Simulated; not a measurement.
MgS (rock salt): measured values beside static-lattice DFT from the program (plane waves, PAW), each functional on its own relaxed cell.

Basis and source of the measured values:
- a, V, B₀: static lattice; 0 K; corrected for zero-point motion; as given in Tamar Goldzak, Xiao Wang, Hong-Zhou Ye et al., The Journal of Chemical Physics (2022), arXiv:2208.04865
- ω_TO: temperature not stated; as given in Artem Chmeruk, Maribel Núñez-Valdez, Applied Physics A (2023), arXiv:2212.11645
- ΔH_f: room temperature; 298 K; as given in Yubo Zhang, Daniil A. Kitchaev, Julia Yang et al., npj Computational Materials (2018), doi:10.1038/s41524-018-0065-z

```tsv
quantity	measured	HSE06	PBE	PBEsol	r²SCAN
a (Å)	5.188	5.194	5.230	5.182	5.203
V (Å³/atom)	17.45	17.52	17.88	17.39	17.61
B₀ (GPa)	81.0	80.1	73.9	78.1	79.8
ω_TO (cm⁻¹)	240	–	224	243	–
ΔH_f (eV/atom)	-1.79	–	-1.44	-1.49	-1.68
```

Errors where the measurement is reduced to the static lattice: a: HSE06 0.1 %, PBE 0.8 %, PBEsol -0.1 %, r²SCAN 0.3 %; V: HSE06 0.3 %, PBE 2.4 %, PBEsol -0.4 %, r²SCAN 0.9 %; B₀: HSE06 -1.2 %, PBE -8.7 %, PBEsol -3.6 %, r²SCAN -1.5 %.

Where the basis is not the static lattice, differences also hold thermal and zero-point effects, which the calculations leave out.

All cells were relaxed under the symmetry of their starts (and spin orders); stability against distortions was not tested throughout.

Potentials: the later of the program's two PAW sets.

The program is a plane-wave DFT code.

Formation energies count from the lowest solids of the elements computed at the same level, not from gases.
